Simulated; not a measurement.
## Computed properties of Zr

Zr:
```xyz
2
Lattice="3.2417 0.0000 0.0000 -1.6209 2.8074 0.0000 0.0000 0.0000 5.1451" Properties=species:S:1:pos:R:3 pbc="T T T"
Zr     0.0000     1.8716     3.8588
Zr     1.6209     0.9358     1.2863
```

Space group P6_3/mmc (No. 194), hcp (Mg type); conventional cell a = 3.2417 Å, b = 3.2417 Å, c = 5.1451 Å, α = 90.00°, β = 90.00°, γ = 120.00°.

Method: DFT-r²SCAN+D4 with PAW potentials. Structure relaxed to zero pressure with the same functional. Other levels are named where they apply.

**Cell and energy**

```json
{
 "volume_per_atom": "23.41 Å³",
 "density": "6.47 g/cm³"
}
```

**Electronic structure**

```json
{
 "electronic_character": "metallic (no gap)",
 "Density of states at the Fermi level": "0.71 states/eV per atom (mean over ±0.08 eV)"
}
```

**Mechanics**

```json
{
  "Bulk modulus (Birch–Murnaghan fit)": "95.7 GPa",
  "Pressure derivative B′": "3.0",
  "Elastic constants (relaxed ions, GPa)": "C11 = 147, C12 = 71.5, C13 = 63.2, C33 = 170, C44 = 31.4",
  "mechanical_stability": "stable (all eigenvalues of C positive)",
  "hill_bulk_and_shear_moduli": "95.4 and 37.2 GPa",
  "Young's modulus": "98.7 GPa",
  "Poisson's ratio": "0.33",
  "debye_temperature_from_the_elastic_constants": "280 K"
}
```

Measured values beside these (the calculation is for a static lattice, so differences also hold thermal and zero-point effects unless the basis says static lattice):

| quantity | measured | r²SCAN+D4 | basis and source |
|---|---|---|---|
| V (Å³/atom) | 23.18 | 23.41 | static lattice; 0 K; as given in K. Lejaeghere, V. Van Speybroeck, G. Van Oost et al., Critical reviews in solid state and materials sciences (2013), arXiv:1204.2733 |
| B₀ (GPa) | 95.9 | 95.7 | static lattice; 0 K; zero-point energy and finite temperature contributions removed; sources disagree; as given in Vázquez-Parga, Fernández-Martínez, Viñes, J. Chem. Theory Comput. (2023), doi:10.1021/acs.jctc.3c00612 |
| C11 (GPa) | 155 | 147 | 0 K or low temperature; 4 K; as given in Emmanuel Clouet, Physical Review B (2012), arXiv:1210.1082 |
| C12 (GPa) | 67.2 | 71.5 | 0 K or low temperature; 4 K; as given in Emmanuel Clouet, Physical Review B (2012), arXiv:1210.1082 |
| C13 (GPa) | 64.6 | 63.2 | 0 K or low temperature; 4 K; as given in Emmanuel Clouet, Physical Review B (2012), arXiv:1210.1082 |
| C33 (GPa) | 172 | 170 | 0 K or low temperature; 4 K; as given in Emmanuel Clouet, Physical Review B (2012), arXiv:1210.1082 |
| C44 (GPa) | 36.3 | 31.4 | 0 K or low temperature; 4 K; as given in Emmanuel Clouet, Physical Review B (2012), arXiv:1210.1082 |

The cell was relaxed with r²SCAN+D4 under the symmetry of its start. No spin polarisation was allowed. The pairwise dispersion correction was not fitted to metals. As this level gives no gap, shear constants depend on the k-mesh and smearing (Fermi–Dirac, 0.1 eV here). Axis ratios of metals converge slowly with the k-mesh, so a and c are less sure than the volume. Spin–orbit coupling is left out wherever it is not named.

Potentials: the later of the program's two PAW sets.
